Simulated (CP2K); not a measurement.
# CH3NS (thioformamide) at HF/3-21G

Aim: the vertical ionisation energy of CH3NS (thioformamide) at HF/3-21G, from 2 runs. 

The calculation is run with CP2K 2026.2.

5 further runs of the same task are left out: 5 that didn't finish.

**Experimental background.**

**Q: What are the rotational constants in the ground state?**
A: Millimeter-wave absorption of the vapour at room temperature and about 10 Pa gives A₀ = 61754.8024 ± 0.0081, B₀ = 6101.80024 ± 0.00014 and C₀ = 5549.82889 ± 0.00013 MHz for the parent isotopologue [1]. The uncertainties are one standard deviation, and the constants refer to the A-reduction; the S-reduction moves B and C by about 0.03 MHz, far more than their errors [1]. Zero-point motion separates these constants from equilibrium ones by up to roughly 1%, so a calculated geometry needs a vibrational correction before a finer comparison.

**Q: How do isotopic substitution and vibrational excitation change them?**
A: Samples of natural abundance gave A₀, B₀ and C₀ as follows: 61632.104, 5952.38931 and 5424.98705 MHz for ³⁴S; 60002.038, 6085.09318 and 5521.38188 MHz for ¹³C; 61319.746, 5919.64877 and 5395.37815 MHz for ¹⁵N [1]. Their uncertainties are below 0.1 MHz in A₀ and below 0.001 MHz in B₀ and C₀ [1].
For the parent species, A, B and C are 61118.626, 6098.12788 and 5552.46610 MHz in v₁₂ = 1, and 61890.776, 6101.04527 and 5544.50067 MHz in v₉ = 1 [1]. These two states were fitted with Coriolis coupling between them [1], so their constants depend on how that coupling is modelled. The ground-state set is therefore the cleaner test of a computed structure.

**Q: What is known of the dipole moment?**
A: The component along the a axis is 3.99 ± 0.02 D, a value quoted from earlier work, which found the b-component to be weak [1].

**Q: Where are the infrared bands?**
A: In solid argon at 3 K the strongest bands lie at 3519.4, 3402.2, 1597.6, 1432.0, 1287.6 and 393.1 cm⁻¹ [2]. By position, the upper two are the antisymmetric and symmetric NH₂ stretches. All six are observed band positions in a host, not harmonic frequencies of the free molecule.

**Q: Which bands from the same experiments belong to another molecule?**
A: UV irradiation of the matrix produces new bands, assigned to four conformers of the thiolimine tautomer, HN=CH–SH [2]. They should not be set beside a calculation on thioformamide. In the labels below, the first letter gives the S–H orientation and the second the N–H orientation (c for s-cis, t for s-trans).
The CN torsion is placed at 940.0 cm⁻¹ for cc and 912.7 cm⁻¹ for tc [2]. The N–H bend is placed at 1162.2 cm⁻¹ for cc, at 1171.8 and 1173.2 cm⁻¹ for ct, and at 1176.9 cm⁻¹ for tt [2]. Four further bands, at 1346.2 (ct), 1349.3 (cc), 1352.7 (tc) and 1358.0 cm⁻¹ (tt), are described as C–H stretches [2], though their position is that of a C–H bend. The conformers were told apart by their response to the irradiation wavelength and with the help of computed spectra [2], so the closely spaced bands are not an independent check on such calculations.

Sources

[1] "Millimeter- and submillimeter-wave spectroscopy of thioformamide and interstellar search toward Sgr B2(N)" (2020, arXiv:2009.07592)
[2] "Characterization of the Simplest Thiolimine: The Higher Energy Tautomer of Thioformamide" (2021, doi:10.1002/chem.202005188)

This is context; the session makes no direct comparison.

### Step 1. Starting point

The species is CH3NS (6 atoms), meant as a singlet with charge 0. SMILES: `NC=S`. Geometry: relaxed at PBE0-D4/def2-TZVP. This is one conformer, not always the lowest.

Bond lengths: N1–C2 1.334 Å, C2–S3 1.630 Å, N1–H4 1.007 Å, N1–H5 1.005 Å, C2–H6 1.092 Å. Angles: N1–C2–S3 126.0°, N1–C2–H6 112.7°, S3–C2–H6 121.3°, C2–N1–H4 119.2°, C2–N1–H5 121.6°, H4–N1–H5 119.2°.

### Step 2. The energy at HF/3-21G

Input file molecule.inp:

```
&GLOBAL
  PROJECT molecule
  RUN_TYPE ENERGY
  PRINT_LEVEL MEDIUM
&END GLOBAL

&FORCE_EVAL
  METHOD QS
  &DFT
    BASIS_SET_FILE_NAME ./3_21g.basis
    POTENTIAL_FILE_NAME POTENTIAL
    &QS
      METHOD GAPW
      EPS_DEFAULT 1.0E-10
    &END QS
    &MGRID
      CUTOFF 280
      REL_CUTOFF 50
      NGRIDS 4
    &END MGRID
    &POISSON
      PERIODIC NONE
      POISSON_SOLVER MULTIPOLE
    &END POISSON
    &SCF
      SCF_GUESS ATOMIC
      EPS_SCF 1.0E-07
      MAX_SCF 100
      ADDED_MOS 10
      &DIAGONALIZATION
        ALGORITHM STANDARD
      &END DIAGONALIZATION
      &MIXING
        METHOD DIRECT_P_MIXING
        ALPHA 0.4
      &END MIXING
    &END SCF
    &XC
      &XC_FUNCTIONAL NONE
      &END XC_FUNCTIONAL
      &HF
        FRACTION 1
        &SCREENING
          EPS_SCHWARZ 1.0E-10
        &END SCREENING
        &MEMORY
          MAX_MEMORY 1050
        &END MEMORY
      &END HF
    &END XC
    &PRINT
      &MOMENTS
        PERIODIC F
        REFERENCE COM
        MAX_MOMENT 1
      &END MOMENTS
      &MO ON
        ENERGIES T
        OCCUPATION_NUMBERS T
        NDIGITS 6
        &EACH
          QS_SCF 0
        &END EACH
        ADD_LAST NUMERIC
      &END MO
      &LOWDIN ON
      &END LOWDIN
      &HIRSHFELD OFF
      &END HIRSHFELD
    &END PRINT
  &END DFT
  &SUBSYS
    &CELL
      ABC 9.8 9.2 8.3
      PERIODIC NONE
    &END CELL
    &COORD
      UNIT bohr
      N     -1.2024327    -0.0916895    -0.6677914
      C      0.9696374     0.2665837     0.5616266
      S      2.9658118    -1.9283710     1.3897802
      H     -1.7119974    -1.8593015    -1.1574573
      H     -2.3431659     1.3584107    -1.1180565
      H      1.3221469     2.2543488     0.9919172
    &END COORD
    &TOPOLOGY
      &CENTER_COORDINATES
      &END CENTER_COORDINATES
    &END TOPOLOGY
    &KIND N
      BASIS_SET 3-21G
      POTENTIAL ALL
      LEBEDEV_GRID 194
      RADIAL_GRID 100
    &END KIND
    &KIND C
      BASIS_SET 3-21G
      POTENTIAL ALL
      LEBEDEV_GRID 194
      RADIAL_GRID 100
    &END KIND
    &KIND S
      BASIS_SET 3-21G
      POTENTIAL ALL
      LEBEDEV_GRID 194
      RADIAL_GRID 100
    &END KIND
    &KIND H
      BASIS_SET 3-21G
      POTENTIAL ALL
      LEBEDEV_GRID 194
      RADIAL_GRID 100
    &END KIND
  &END SUBSYS
&END FORCE_EVAL
```

Launch:

```sh
$ OMP_NUM_THREADS=1 cp2k.psmp -i molecule.inp -o molecule.out
```

The log of the run:

```text
CP2K| version string:                                       CP2K version 2026.2
[...]
 GLOBAL| Method name                                                        CP2K
[...]
 GLOBAL| Run type                                                         ENERGY
[...]
 DFT| Spin restricted Kohn-Sham (RKS) calculation                            RKS
 DFT| Multiplicity                                                             1
[...]
 DFT| Charge                                                                   0
[...]
 QS| Method:                                                                GAPW
[...]
 QS| Density cutoff [a.u.]:                                                140.0
[...]
 QS| Relative density cutoff [a.u.]:                                        25.0
[...]
                             - Atoms:                                          6
[...]
                             - Spherical basis functions:                     37
[...]
 Number of electrons:                                                         32
[...]
     1 P_Mix/Diag. 0.40E+00    0.8     0.55890623      -490.0074425968 -4.90E+02
[...]
    20 DIIS/Diag.  0.96E-07    0.2     0.00000008      -489.0998375030 -1.14E-13
  *** SCF run converged in    20 steps ***
[...]
  Overlap energy of the core charge distribution:               0.00000225848713
  Self energy of the core charge distribution:               -253.08723736768403
  Core Hamiltonian energy:                                   -239.19055562714459
  Hartree energy:                                              76.53598307318499
  Exchange-correlation energy:                                  0.00000000000000
  Hartree-Fock Exchange energy:                               -37.81185737345071
[...]
                     Mulliken Population Analysis
 #  Atom  Element  Kind  Atomic population                           Net charge
       1     N        1          7.825979                             -0.825979
       2     C        2          6.210351                             -0.210351
       3     S        3         15.990983                              0.009017
       4     H        4          0.613304                              0.386696
       5     H        4          0.627514                              0.372486
       6     H        4          0.731869                              0.268131
 # Total charge                             32.000000                 -0.000000
[...]
  Dipole moment [Debye]
    X= -0.4097758E+01 Y=  0.2735066E+01 Z= -0.1918704E+01  Total=      5.2871195
 ENERGY| Total FORCE_EVAL ( QS ) energy [hartree]           -489.099837502996991
[...]
```

Run time: 5.1 s. Hardware: 1 thread of Arm Neoverse V1, shared host; peak memory 0.43 GiB.

### Step 3. The doublet cation, same level

Input file calc.inp:

```
&GLOBAL
  PROJECT_NAME calc
  RUN_TYPE ENERGY
  PRINT_LEVEL MEDIUM
&END

&FORCE_EVAL
  METHOD QUICKSTEP
  &DFT
    BASIS_SET_FILE_NAME ./3_21g.basis
    POTENTIAL_FILE_NAME POTENTIAL
    CHARGE 1
    MULTIPLICITY 2
    SPIN_POLARIZED T
    &QS
      METHOD GAPW
      EPS_DEFAULT 1.0E-10
    &END
    &MGRID
      CUTOFF 280
      REL_CUTOFF 50
      NGRIDS 4
    &END
    &POISSON
      PERIODIC NONE
      POISSON_SOLVER MULTIPOLE
    &END
    &SCF
      SCF_GUESS ATOMIC
      EPS_SCF 1.0E-07
      MAX_SCF 100
      ADDED_MOS 10
      &DIAGONALIZATION
        ALGORITHM STANDARD
      &END
      &MIXING
        METHOD DIRECT_P_MIXING
        ALPHA 0.4
      &END
    &END
    # exchange and correlation
    &XC
      &XC_FUNCTIONAL NONE
      &END
      &HF
        FRACTION 1
        &SCREENING
          EPS_SCHWARZ 1.0E-10
        &END
        &MEMORY
          MAX_MEMORY 1050
        &END
      &END
    &END
    &PRINT
      &MOMENTS
        PERIODIC F
        REFERENCE COM
        MAX_MOMENT 1
      &END
      &MO ON
        ENERGIES T
        OCCUPATION_NUMBERS T
        NDIGITS 6
        &EACH
          QS_SCF 0
        &END
        ADD_LAST NUMERIC
      &END
      &LOWDIN ON
      &END
      &HIRSHFELD OFF
      &END
      &MO_MOLDEN ON
        NDIGITS 8
      &END
    &END
  &END
  &SUBSYS
    # box in angstrom
    &CELL
      ABC 9.8 9.2 8.3
      PERIODIC NONE
    &END
    &COORD
      UNIT bohr
      N     -1.2024327    -0.0916895    -0.6677914
      C      0.9696374     0.2665837     0.5616266
      S      2.9658118    -1.9283710     1.3897802
      H     -1.7119974    -1.8593015    -1.1574573
      H     -2.3431659     1.3584107    -1.1180565
      H      1.3221469     2.2543488     0.9919172
    &END
    &TOPOLOGY
      &CENTER_COORDINATES
      &END
    &END
    &KIND N
      BASIS_SET 3-21G
      POTENTIAL ALL
      LEBEDEV_GRID 194
      RADIAL_GRID 100
    &END
    &KIND C
      BASIS_SET 3-21G
      POTENTIAL ALL
      LEBEDEV_GRID 194
      RADIAL_GRID 100
    &END
    &KIND S
      BASIS_SET 3-21G
      POTENTIAL ALL
      LEBEDEV_GRID 194
      RADIAL_GRID 100
    &END
    &KIND H
      BASIS_SET 3-21G
      POTENTIAL ALL
      LEBEDEV_GRID 194
      RADIAL_GRID 100
    &END
  &END
&END
```

Launch:

```sh
$ OMP_NUM_THREADS=1 cp2k.psmp calc.inp > calc.out
```

The log of the run:

```text
CP2K| version string:                                       CP2K version 2026.2
[...]
 GLOBAL| Method name                                                        CP2K
[...]
 GLOBAL| Run type                                                         ENERGY
[...]
 DFT| Spin unrestricted (spin-polarized) Kohn-Sham calculation               UKS
 DFT| Multiplicity                                                             2
[...]
 DFT| Charge                                                                   1
[...]
 QS| Method:                                                                GAPW
[...]
 QS| Density cutoff [a.u.]:                                                140.0
[...]
 QS| Relative density cutoff [a.u.]:                                        25.0
[...]
                             - Atoms:                                          6
[...]
                             - Spherical basis functions:                     37
[...]
 Number of electrons:                                                         16
[...]
     1 P_Mix/Diag. 0.40E+00    0.9     0.27522214      -480.1138434593 -4.80E+02
[...]
    33 DIIS/Diag.  0.36E-06    0.3     0.00000004      -488.8198869489 -1.02E-12
  *** SCF run converged in    33 steps ***
[...]
  Overlap energy of the core charge distribution:               0.00000225848713
  Self energy of the core charge distribution:               -253.08723736768403
  Core Hamiltonian energy:                                   -239.50162689161311
  Hartree energy:                                              76.84994415537498
  Exchange-correlation energy:                                  0.00000000000000
  Hartree-Fock Exchange energy:                               -37.52984710208718
[...]
  Ideal and single determinant S**2 :                    0.750000       0.761404
[...]
                     Mulliken Population Analysis
 #  Atom  Element  Kind  Atomic population (alpha,beta) Net charge  Spin moment
       1     N        1         3.873025     3.893583    -0.766608    -0.020558
       2     C        2         3.067067     3.173766    -0.240832    -0.106699
       3     S        3         8.180143     7.105547     0.714309     1.074596
       4     H        4         0.282541     0.279437     0.438023     0.003104
       5     H        4         0.274003     0.270185     0.455811     0.003818
       6     H        4         0.323221     0.277482     0.399297     0.045740
 # Total charge and spin       16.000000    15.000000     1.000000     1.000000
[...]
  Dipole moment [Debye]
    X= -0.2805343E+01 Y=  0.2176678E+01 Z= -0.1277600E+01  Total=      3.7736107
 ENERGY| Total FORCE_EVAL ( QS ) energy [hartree]           -488.819886948875705
[...]
```

Wall time 11 s (1 thread of Arm Neoverse V1, shared host); peak memory 0.45 GiB.

### Step 4. Summary of results

Level: HF/3-21G.

| quantity | value |
| --- | --- |
| singlet CH3NS: total energy | -489.09984 Eh |
| singlet CH3NS: dipole moment | 5.29 D |
| singlet CH3NS: HOMO energy | -8.92 eV |
| singlet CH3NS: LUMO energy | 3.19 eV |
| singlet CH3NS: HOMO–LUMO gap | 12.11 eV |
| doublet cation: total energy | -488.81989 Eh |
| doublet cation: HOMO energy (highest over α and β) | -16.61 eV |
| doublet cation: LUMO energy (lowest over α and β) | -6.45 eV |
| doublet cation: ⟨S²⟩ | 0.761 |
| vertical ionisation energy (to the doublet cation) | 7.618 eV |

In words: Removing an electron at fixed nuclei costs 7.62 eV (176 kcal/mol). The negative HOMO energy of the first species, 8.92 eV, lies 1.30 eV above that difference.
